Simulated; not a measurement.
# SiNO (doublet): PBE, BLYP, r2SCAN, B97M-V, PBE0, B3LYP, wB97M-V over vertical spin and charge gaps, def2-QZVPP

Aim: run SiNO (doublet) with these functionals over vertical spin and charge gaps, and hold them against the top wave-function level at the same points.

Computed with an electronic-structure code, Gaussian basis. Level: def2-QZVPP, all electrons in the functionals.

The runs, in order: PBE, BLYP, r2SCAN, B97M-V, PBE0, B3LYP, wB97M-V, at charge 0, doublet; charge 0, quartet; charge 1, singlet; charge 1, triplet.

2 further runs of the same task are left out: 2 set aside as unsound or not needed.

## 1. The system

The geometry is a PBE0/def2-TZVP stationary point (not a proven minimum).

3 atoms, charge 0, spin multiplicity 2.

Atoms are counted from 1 here; the program's logs count them from 0.

Bond lengths: N1–Si2 1.640 Å, Si2–O3 1.509 Å. Angles: N1–Si2–O3 180.0°.

No dispersion term is added; B97M-V, wB97M-V hold VV10 nonlocal correlation. B3LYP takes the VWN-RPA correlation.

The geometry shown and the zero of energy belong to the point charge 0, doublet. The yardstick, UCCSD(T), and other wave-function levels (R restricted, U unrestricted, valence and pair active spaces) come from earlier runs.

## 2. PBE, charge 0, doublet

File in.yaml:

```yaml
crystal:
  periodic: [false, false, false]
  atoms:
    - {symbol: N, position_ang: [0.000000, 0.000000, 1.596300]}
    - {symbol: Si, position_ang: [0.000000, 0.000000, -0.043500]}
    - {symbol: O, position_ang: [0.000000, 0.000000, -1.552800]}
basis:
  gaussian: {orbitals: "def2-QZVPP.json"}
magnetization: {spin_polarized: true, initial_magnetization: 1}
hamiltonian: {xc: {name: PBE}}
output: {orbitals: {seedname: orbitals}}
```

On the command line:

```bash
$ dft run in.yaml --threads 1 --pin off --events-out ev --progress --plain --max-ram 2393MiB
```

What it wrote (excerpt; [...] marks lines left out):

```text
Functional definition: PBE
  name "PBE"
  cite "Perdew, Burke & Ernzerhof, Phys. Rev. Lett. 77, 3865 (1996) doi:10.1103/PhysRevLett.77.3865"
  parent pbe
[...]
702 factors; their error is unknown
[...]
mean field -11406.03969020 eV, -419.1642273234 hartree, gradient 2.0e-5 eV, S^2 0.755047; 1 other end points of the search recorded, 0 dependent functions left out
reference -11406.03972753 eV, -419.1642286954 hartree; 15, 14 occupied and 169, 170 virtual orbitals, 702 factors
Total energy: -11406.03972753 eV, -419.1642286954 hartree
```

Wall time 5.5 s (1 thread of Arm Neoverse V2, shared host); peak memory 0.28 GiB.

From the report: ⟨S²⟩ of the determinant 0.755 (pure doublet: 0.75).

## 3. PBE, charge 0, quartet

in.yaml, as its differences from that of step 2:

```diff
@@ -8,3 +8,3 @@
   gaussian: {orbitals: "def2-QZVPP.json"}
-magnetization: {spin_polarized: true, initial_magnetization: 1}
+magnetization: {spin_polarized: true, initial_magnetization: 3}
 hamiltonian: {xc: {name: PBE}}
```

Same command.

What it wrote (excerpt; [...] marks lines left out):

```text
Functional definition: PBE
  name "PBE"
  cite "Perdew, Burke & Ernzerhof, Phys. Rev. Lett. 77, 3865 (1996) doi:10.1103/PhysRevLett.77.3865"
  parent pbe
[...]
702 factors; their error is unknown
[...]
mean field -11403.41242620 eV, -419.0676771522 hartree, gradient 4.5e-5 eV, S^2 3.753859; 9 other end points of the search recorded, 0 dependent functions left out
reference -11403.41245948 eV, -419.0676783754 hartree; 16, 13 occupied and 168, 171 virtual orbitals, 702 factors
Total energy: -11403.41245948 eV, -419.0676783754 hartree
```

Run time: 15 s. Hardware: 1 thread of Arm Neoverse V2, shared host; peak memory 0.33 GiB.

From the report: ⟨S²⟩ of the determinant 3.754 (pure quartet: 3.75).

From charge 0, doublet: +253.5 kJ/mol.

## 4. PBE, charge 1, singlet

in.yaml, as its differences from that of step 3:

```diff
@@ -8,3 +8,4 @@
   gaussian: {orbitals: "def2-QZVPP.json"}
-magnetization: {spin_polarized: true, initial_magnetization: 3}
+total_charge: 1
+magnetization: {spin_polarized: true, initial_magnetization: 0}
 hamiltonian: {xc: {name: PBE}}
```

Same command.

What it wrote (excerpt; [...] marks lines left out):

```text
Functional definition: PBE
  name "PBE"
  cite "Perdew, Burke & Ernzerhof, Phys. Rev. Lett. 77, 3865 (1996) doi:10.1103/PhysRevLett.77.3865"
  parent pbe
[...]
702 factors; their error is unknown
[...]
mean field -11394.82448652 eV, -418.7520761903 hartree, gradient 2.6e-5 eV, S^2 1.007593; 8 other end points of the search recorded, 0 dependent functions left out
reference -11394.82451822 eV, -418.7520773550 hartree; 14, 14 occupied and 170, 170 virtual orbitals, 702 factors
Total energy: -11394.82451822 eV, -418.7520773550 hartree
```

Wall time 35 s (1 thread of Arm Neoverse V2, shared host); peak memory 0.39 GiB.

From the report: ⟨S²⟩ of the determinant 1.008 (pure singlet: 0.00). The determinant is far from a pure spin state, so its energy mixes those of several spin states (harmless only where they are near-degenerate, as at dissociation).

From charge 0, doublet: +1082.1 kJ/mol.

## 5. PBE, charge 1, triplet

in.yaml, as its differences from that of step 4:

```diff
@@ -9,3 +9,3 @@
 total_charge: 1
-magnetization: {spin_polarized: true, initial_magnetization: 0}
+magnetization: {spin_polarized: true, initial_magnetization: 2}
 hamiltonian: {xc: {name: PBE}}
```

Same command.

What it wrote (excerpt; [...] marks lines left out):

```text
Functional definition: PBE
  name "PBE"
  cite "Perdew, Burke & Ernzerhof, Phys. Rev. Lett. 77, 3865 (1996) doi:10.1103/PhysRevLett.77.3865"
  parent pbe
[...]
702 factors; their error is unknown
[...]
mean field -11395.21929103 eV, -418.7665849882 hartree, gradient 5.8e-5 eV, S^2 2.016450; 7 other end points of the search recorded, 0 dependent functions left out
reference -11395.21932302 eV, -418.7665861640 hartree; 15, 13 occupied and 169, 171 virtual orbitals, 702 factors
Total energy: -11395.21932302 eV, -418.7665861640 hartree
```

Run time: 13 s. Hardware: 1 thread of Arm Neoverse V2, shared host; peak memory 0.32 GiB.

From the report: ⟨S²⟩ of the determinant 2.016 (pure triplet: 2.00).

From charge 0, doublet: +1044.0 kJ/mol.

## 6. BLYP, charge 0, doublet

in.yaml, as its differences from that of step 5:

```diff
@@ -8,5 +8,3 @@
   gaussian: {orbitals: "def2-QZVPP.json"}
-total_charge: 1
-magnetization: {spin_polarized: true, initial_magnetization: 2}
-hamiltonian: {xc: {name: PBE}}
-output: {orbitals: {seedname: orbitals}}
+magnetization: {spin_polarized: true, initial_magnetization: 1}
+hamiltonian: {xc: {name: BLYP}}
```

The command is unchanged.

What it wrote (excerpt; [...] marks lines left out):

```text
Functional definition: BLYP
  name "BLYP"
  cite "Becke, Phys. Rev. A 38, 3098 (1988) doi:10.1103/PhysRevA.38.3098"
  cite "Lee, Yang & Parr, Phys. Rev. B 37, 785 (1988) doi:10.1103/PhysRevB.37.785"
[...]
702 factors; their error is unknown
[...]
mean field -11413.69126212 eV, -419.4454174050 hartree, gradient 9.8e-6 eV, S^2 0.755052; 4 other end points of the search recorded, 0 dependent functions left out
reference -11413.69154109 eV, -419.4454276571 hartree; 15, 14 occupied and 169, 170 virtual orbitals, 702 factors
Total energy: -11413.69154109 eV, -419.4454276571 hartree
```

Wall time 9.5 s (1 thread of Arm Neoverse V2, shared host); peak memory 0.3 GiB.

From the report: ⟨S²⟩ of the determinant 0.755 (pure doublet: 0.75).

## 7. BLYP, charge 0, quartet

in.yaml, as its differences from that of step 6:

```diff
@@ -8,3 +8,3 @@
   gaussian: {orbitals: "def2-QZVPP.json"}
-magnetization: {spin_polarized: true, initial_magnetization: 1}
+magnetization: {spin_polarized: true, initial_magnetization: 3}
 hamiltonian: {xc: {name: BLYP}}
```

The command is unchanged.

What it wrote (excerpt; [...] marks lines left out):

```text
Functional definition: BLYP
  name "BLYP"
  cite "Becke, Phys. Rev. A 38, 3098 (1988) doi:10.1103/PhysRevA.38.3098"
  cite "Lee, Yang & Parr, Phys. Rev. B 37, 785 (1988) doi:10.1103/PhysRevB.37.785"
[...]
702 factors; their error is unknown
[...]
mean field -11411.06399114 eV, -419.3488669775 hartree, gradient 2.7e-5 eV, S^2 3.755715; 8 other end points of the search recorded, 0 dependent functions left out
reference -11411.06425794 eV, -419.3488767822 hartree; 16, 13 occupied and 168, 171 virtual orbitals, 702 factors
Total energy: -11411.06425794 eV, -419.3488767822 hartree
```

Run time: 16 s. Hardware: 1 thread of Arm Neoverse V2, shared host; peak memory 0.32 GiB.

From the report: ⟨S²⟩ of the determinant 3.756 (pure quartet: 3.75).

From charge 0, doublet: +253.5 kJ/mol.

## 8. BLYP, charge 1, singlet

in.yaml, as its differences from that of step 7:

```diff
@@ -8,3 +8,4 @@
   gaussian: {orbitals: "def2-QZVPP.json"}
-magnetization: {spin_polarized: true, initial_magnetization: 3}
+total_charge: 1
+magnetization: {spin_polarized: true, initial_magnetization: 0}
 hamiltonian: {xc: {name: BLYP}}
```

The command is unchanged.

What it wrote (excerpt; [...] marks lines left out):

```text
Functional definition: BLYP
  name "BLYP"
  cite "Becke, Phys. Rev. A 38, 3098 (1988) doi:10.1103/PhysRevA.38.3098"
  cite "Lee, Yang & Parr, Phys. Rev. B 37, 785 (1988) doi:10.1103/PhysRevB.37.785"
[...]
702 factors; their error is unknown
[...]
mean field -11402.61478659 eV, -419.0383644374 hartree, gradient 7.7e-6 eV, S^2 1.007491; 8 other end points of the search recorded, 0 dependent functions left out
reference -11402.61504193 eV, -419.0383738210 hartree; 14, 14 occupied and 170, 170 virtual orbitals, 702 factors
Total energy: -11402.61504193 eV, -419.0383738210 hartree
```

It took 38 s on 1 thread of Arm Neoverse V2, shared host; peak memory 0.38 GiB.

From the report: ⟨S²⟩ of the determinant 1.007 (pure singlet: 0.00). The determinant is far from a pure spin state, so its energy mixes those of several spin states (harmless only where they are near-degenerate, as at dissociation).

From charge 0, doublet: +1068.7 kJ/mol.

## 9. BLYP, charge 1, triplet

in.yaml, as its differences from that of step 8:

```diff
@@ -9,3 +9,3 @@
 total_charge: 1
-magnetization: {spin_polarized: true, initial_magnetization: 0}
+magnetization: {spin_polarized: true, initial_magnetization: 2}
 hamiltonian: {xc: {name: BLYP}}
```

The command is unchanged.

What it wrote (excerpt; [...] marks lines left out):

```text
Functional definition: BLYP
  name "BLYP"
  cite "Becke, Phys. Rev. A 38, 3098 (1988) doi:10.1103/PhysRevA.38.3098"
  cite "Lee, Yang & Parr, Phys. Rev. B 37, 785 (1988) doi:10.1103/PhysRevB.37.785"
[...]
702 factors; their error is unknown
[...]
mean field -11402.97553093 eV, -419.0516215474 hartree, gradient 5.5e-5 eV, S^2 2.016697; 7 other end points of the search recorded, 0 dependent functions left out
reference -11402.97578627 eV, -419.0516309307 hartree; 15, 13 occupied and 169, 171 virtual orbitals, 702 factors
Total energy: -11402.97578627 eV, -419.0516309307 hartree
```

It took 15 s on 1 thread of Arm Neoverse V2, shared host; peak memory 0.32 GiB.

From the report: ⟨S²⟩ of the determinant 2.017 (pure triplet: 2.00).

From charge 0, doublet: +1033.9 kJ/mol.

## 10. r2SCAN, charge 0, doublet

in.yaml, as its differences from that of step 9:

```diff
@@ -8,4 +8,3 @@
   gaussian: {orbitals: "def2-QZVPP.json"}
-total_charge: 1
-magnetization: {spin_polarized: true, initial_magnetization: 2}
-hamiltonian: {xc: {name: BLYP}}
+magnetization: {spin_polarized: true, initial_magnetization: 1}
+hamiltonian: {xc: {name: r2SCAN}}
```

Same command.

What it wrote (excerpt; [...] marks lines left out):

```text
Functional definition: r2SCAN
  name "r2SCAN"
  cite "Furness, Kaplan, Ning, Perdew & Sun, J. Phys. Chem. Lett. 11, 8208 (2020) doi:10.1021/acs.jpclett.0c02405"
  cite "Furness, Kaplan, Ning, Perdew & Sun, J. Phys. Chem. Lett. 11, 9248 (2020) doi:10.1021/acs.jpclett.0c03077"
  parent r2scan
[...]
702 factors; their error is unknown
[...]
mean field -11411.13478799 eV, -419.3514687136 hartree, gradient 2.6e-5 eV, S^2 0.758951; 1 other end points of the search recorded, 0 dependent functions left out
reference -11411.13480155 eV, -419.3514692122 hartree; 15, 14 occupied and 169, 170 virtual orbitals, 702 factors
Total energy: -11411.13480155 eV, -419.3514692122 hartree
```

It took 12 s on 1 thread of Arm Neoverse V2, shared host; peak memory 0.32 GiB.

From the report: ⟨S²⟩ of the determinant 0.759 (pure doublet: 0.75).

## 11. r2SCAN, charge 0, quartet

in.yaml, as its differences from that of step 10:

```diff
@@ -8,3 +8,3 @@
   gaussian: {orbitals: "def2-QZVPP.json"}
-magnetization: {spin_polarized: true, initial_magnetization: 1}
+magnetization: {spin_polarized: true, initial_magnetization: 3}
 hamiltonian: {xc: {name: r2SCAN}}
```

The command is unchanged.

What it wrote (excerpt; [...] marks lines left out):

```text
Functional definition: r2SCAN
  name "r2SCAN"
  cite "Furness, Kaplan, Ning, Perdew & Sun, J. Phys. Chem. Lett. 11, 8208 (2020) doi:10.1021/acs.jpclett.0c02405"
  cite "Furness, Kaplan, Ning, Perdew & Sun, J. Phys. Chem. Lett. 11, 9248 (2020) doi:10.1021/acs.jpclett.0c03077"
  parent r2scan
[...]
702 factors; their error is unknown
[...]
mean field -11408.53398542 eV, -419.2558909820 hartree, gradient 6.0e-5 eV, S^2 3.757170; 3 other end points of the search recorded, 0 dependent functions left out
reference -11408.53399820 eV, -419.2558914517 hartree; 16, 13 occupied and 168, 171 virtual orbitals, 702 factors
Total energy: -11408.53399820 eV, -419.2558914517 hartree
```

Wall time 10 s (1 thread of Arm Neoverse V2, shared host).

From the report: ⟨S²⟩ of the determinant 3.757 (pure quartet: 3.75).

From charge 0, doublet: +250.9 kJ/mol.

## 12. r2SCAN, charge 1, singlet

in.yaml, as its differences from that of step 11:

```diff
@@ -8,3 +8,4 @@
   gaussian: {orbitals: "def2-QZVPP.json"}
-magnetization: {spin_polarized: true, initial_magnetization: 3}
+total_charge: 1
+magnetization: {spin_polarized: true, initial_magnetization: 0}
 hamiltonian: {xc: {name: r2SCAN}}
```

Same command.

What it wrote (excerpt; [...] marks lines left out):

```text
Functional definition: r2SCAN
  name "r2SCAN"
  cite "Furness, Kaplan, Ning, Perdew & Sun, J. Phys. Chem. Lett. 11, 8208 (2020) doi:10.1021/acs.jpclett.0c02405"
  cite "Furness, Kaplan, Ning, Perdew & Sun, J. Phys. Chem. Lett. 11, 9248 (2020) doi:10.1021/acs.jpclett.0c03077"
  parent r2scan
[...]
702 factors; their error is unknown
[...]
mean field -11399.93595398 eV, -418.9399191545 hartree, gradient 5.7e-6 eV, S^2 1.016985; 9 other end points of the search recorded, 0 dependent functions left out
reference -11399.93596435 eV, -418.9399195358 hartree; 14, 14 occupied and 170, 170 virtual orbitals, 702 factors
Total energy: -11399.93596435 eV, -418.9399195358 hartree
```

Run time: 70 s. Hardware: 1 thread of Arm Neoverse V2, shared host; peak memory 0.44 GiB.

From the report: ⟨S²⟩ of the determinant 1.017 (pure singlet: 0.00). The determinant is far from a pure spin state, so its energy mixes those of several spin states (harmless only where they are near-degenerate, as at dissociation).

From charge 0, doublet: +1080.5 kJ/mol.

## 13. r2SCAN, charge 1, triplet

in.yaml, as its differences from that of step 12:

```diff
@@ -9,3 +9,3 @@
 total_charge: 1
-magnetization: {spin_polarized: true, initial_magnetization: 0}
+magnetization: {spin_polarized: true, initial_magnetization: 2}
 hamiltonian: {xc: {name: r2SCAN}}
```

Launched as before.

What it wrote (excerpt; [...] marks lines left out):

```text
Functional definition: r2SCAN
  name "r2SCAN"
  cite "Furness, Kaplan, Ning, Perdew & Sun, J. Phys. Chem. Lett. 11, 8208 (2020) doi:10.1021/acs.jpclett.0c02405"
  cite "Furness, Kaplan, Ning, Perdew & Sun, J. Phys. Chem. Lett. 11, 9248 (2020) doi:10.1021/acs.jpclett.0c03077"
  parent r2scan
[...]
702 factors; their error is unknown
[...]
mean field -11400.31179642 eV, -418.9537311096 hartree, gradient 4.1e-5 eV, S^2 2.035516; 3 other end points of the search recorded, 0 dependent functions left out
reference -11400.31180688 eV, -418.9537314939 hartree; 15, 13 occupied and 169, 171 virtual orbitals, 702 factors
Total energy: -11400.31180688 eV, -418.9537314939 hartree
```

Wall time 10 s (1 thread of Arm Neoverse V2, shared host).

From the report: ⟨S²⟩ of the determinant 2.036 (pure triplet: 2.00).

From charge 0, doublet: +1044.3 kJ/mol.

## 14. B97M-V, charge 0, doublet

in.yaml, as its differences from that of step 13:

```diff
@@ -8,4 +8,3 @@
   gaussian: {orbitals: "def2-QZVPP.json"}
-total_charge: 1
-magnetization: {spin_polarized: true, initial_magnetization: 2}
-hamiltonian: {xc: {name: r2SCAN}}
+magnetization: {spin_polarized: true, initial_magnetization: 1}
+hamiltonian: {xc: {name: B97M-V}}
```

The command is unchanged.

What it wrote (excerpt; [...] marks lines left out):

```text
Functional definition: B97M-V
  name "B97M-V"
  cite "Mardirossian & Head-Gordon, J. Chem. Phys. 142, 074111 (2015) doi:10.1063/1.4907719"
  cite "Becke, J. Chem. Phys. 107, 8554 (1997) doi:10.1063/1.475007"
  cite "Vydrov & Van Voorhis, J. Chem. Phys. 133, 244103 (2010) doi:10.1063/1.3521275"
  # Of w^i u^j: cxij and so on, Table III.
[...]
  gx(w, u) = cx00 + cx01*u + cx02*u^2 + (cx10 + cx11*u)*w
[...]
  gos(w, u) = cos00 + cos01*u + cos03*u^3 + cos10*w + cos32*w^3*u^2
[...]
      + integral(e_c_pw_mod_opposite_spin*gos(b97_w_opposite, b97_u_opposite)) + vv10(b, c)
702 factors; their error is unknown
[...]
mean field -11410.60925441 eV, -419.3321557108 hartree, gradient 4.6e-5 eV, S^2 0.757803; 2 other end points of the search recorded, 0 dependent functions left out
reference -11410.60930800 eV, -419.3321576803 hartree; 15, 14 occupied and 169, 170 virtual orbitals, 702 factors
Total energy: -11410.60930800 eV, -419.3321576803 hartree
```

Wall time 21 s (1 thread of Arm Neoverse V2, shared host); peak memory 0.37 GiB.

From the report: ⟨S²⟩ of the determinant 0.758 (pure doublet: 0.75).

## 15. B97M-V, charge 0, quartet

in.yaml, as its differences from that of step 14:

```diff
@@ -8,3 +8,3 @@
   gaussian: {orbitals: "def2-QZVPP.json"}
-magnetization: {spin_polarized: true, initial_magnetization: 1}
+magnetization: {spin_polarized: true, initial_magnetization: 3}
 hamiltonian: {xc: {name: B97M-V}}
```

The command is unchanged.

What it wrote (excerpt; [...] marks lines left out):

```text
Functional definition: B97M-V
  name "B97M-V"
  cite "Mardirossian & Head-Gordon, J. Chem. Phys. 142, 074111 (2015) doi:10.1063/1.4907719"
  cite "Becke, J. Chem. Phys. 107, 8554 (1997) doi:10.1063/1.475007"
  cite "Vydrov & Van Voorhis, J. Chem. Phys. 133, 244103 (2010) doi:10.1063/1.3521275"
  # Of w^i u^j: cxij and so on, Table III.
[...]
  gx(w, u) = cx00 + cx01*u + cx02*u^2 + (cx10 + cx11*u)*w
[...]
  gos(w, u) = cos00 + cos01*u + cos03*u^3 + cos10*w + cos32*w^3*u^2
[...]
      + integral(e_c_pw_mod_opposite_spin*gos(b97_w_opposite, b97_u_opposite)) + vv10(b, c)
702 factors; their error is unknown
[...]
mean field -11407.96732903 eV, -419.2350667440 hartree, gradient 2.0e-5 eV, S^2 3.758060; 7 other end points of the search recorded, 0 dependent functions left out
reference -11407.96737772 eV, -419.2350685333 hartree; 16, 13 occupied and 168, 171 virtual orbitals, 702 factors
Total energy: -11407.96737772 eV, -419.2350685333 hartree
```

It took 43 s on 1 thread of Arm Neoverse V2, shared host; peak memory 0.46 GiB.

From the report: ⟨S²⟩ of the determinant 3.758 (pure quartet: 3.75).

From charge 0, doublet: +254.9 kJ/mol.

## 16. B97M-V, charge 1, singlet

in.yaml, as its differences from that of step 15:

```diff
@@ -8,3 +8,4 @@
   gaussian: {orbitals: "def2-QZVPP.json"}
-magnetization: {spin_polarized: true, initial_magnetization: 3}
+total_charge: 1
+magnetization: {spin_polarized: true, initial_magnetization: 0}
 hamiltonian: {xc: {name: B97M-V}}
```

Same command.

What it wrote (excerpt; [...] marks lines left out):

```text
Functional definition: B97M-V
  name "B97M-V"
  cite "Mardirossian & Head-Gordon, J. Chem. Phys. 142, 074111 (2015) doi:10.1063/1.4907719"
  cite "Becke, J. Chem. Phys. 107, 8554 (1997) doi:10.1063/1.475007"
  cite "Vydrov & Van Voorhis, J. Chem. Phys. 133, 244103 (2010) doi:10.1063/1.3521275"
  # Of w^i u^j: cxij and so on, Table III.
[...]
  gx(w, u) = cx00 + cx01*u + cx02*u^2 + (cx10 + cx11*u)*w
[...]
  gos(w, u) = cos00 + cos01*u + cos03*u^3 + cos10*w + cos32*w^3*u^2
[...]
      + integral(e_c_pw_mod_opposite_spin*gos(b97_w_opposite, b97_u_opposite)) + vv10(b, c)
702 factors; their error is unknown
[...]
mean field -11399.31401919 eV, -418.9170634728 hartree, gradient 5.7e-6 eV, S^2 1.011065; 6 other end points of the search recorded, 0 dependent functions left out
reference -11399.31406614 eV, -418.9170651982 hartree; 14, 14 occupied and 170, 170 virtual orbitals, 702 factors
Total energy: -11399.31406614 eV, -418.9170651982 hartree
```

Run time: 1.7 min. Hardware: 1 thread of Arm Neoverse V2, shared host; peak memory 0.5 GiB.

From the report: ⟨S²⟩ of the determinant 1.011 (pure singlet: 0.00). The determinant is far from a pure spin state, so its energy mixes those of several spin states (harmless only where they are near-degenerate, as at dissociation).

From charge 0, doublet: +1089.8 kJ/mol.

## 17. B97M-V, charge 1, triplet

in.yaml, as its differences from that of step 16:

```diff
@@ -9,3 +9,3 @@
 total_charge: 1
-magnetization: {spin_polarized: true, initial_magnetization: 0}
+magnetization: {spin_polarized: true, initial_magnetization: 2}
 hamiltonian: {xc: {name: B97M-V}}
```

Same command.

What it wrote (excerpt; [...] marks lines left out):

```text
Functional definition: B97M-V
  name "B97M-V"
  cite "Mardirossian & Head-Gordon, J. Chem. Phys. 142, 074111 (2015) doi:10.1063/1.4907719"
  cite "Becke, J. Chem. Phys. 107, 8554 (1997) doi:10.1063/1.475007"
  cite "Vydrov & Van Voorhis, J. Chem. Phys. 133, 244103 (2010) doi:10.1063/1.3521275"
  # Of w^i u^j: cxij and so on, Table III.
[...]
  gx(w, u) = cx00 + cx01*u + cx02*u^2 + (cx10 + cx11*u)*w
[...]
  gos(w, u) = cos00 + cos01*u + cos03*u^3 + cos10*w + cos32*w^3*u^2
[...]
      + integral(e_c_pw_mod_opposite_spin*gos(b97_w_opposite, b97_u_opposite)) + vv10(b, c)
702 factors; their error is unknown
[...]
mean field -11399.78525955 eV, -418.9343812365 hartree, gradient 2.8e-5 eV, S^2 2.022662; 2 other end points of the search recorded, 0 dependent functions left out
reference -11399.78530690 eV, -418.9343829764 hartree; 15, 13 occupied and 169, 171 virtual orbitals, 702 factors
Total energy: -11399.78530690 eV, -418.9343829764 hartree
```

Wall time 13 s (1 thread of Arm Neoverse V2, shared host); peak memory 0.28 GiB.

From the report: ⟨S²⟩ of the determinant 2.023 (pure triplet: 2.00).

From charge 0, doublet: +1044.4 kJ/mol.

[end of part 1 of 2]
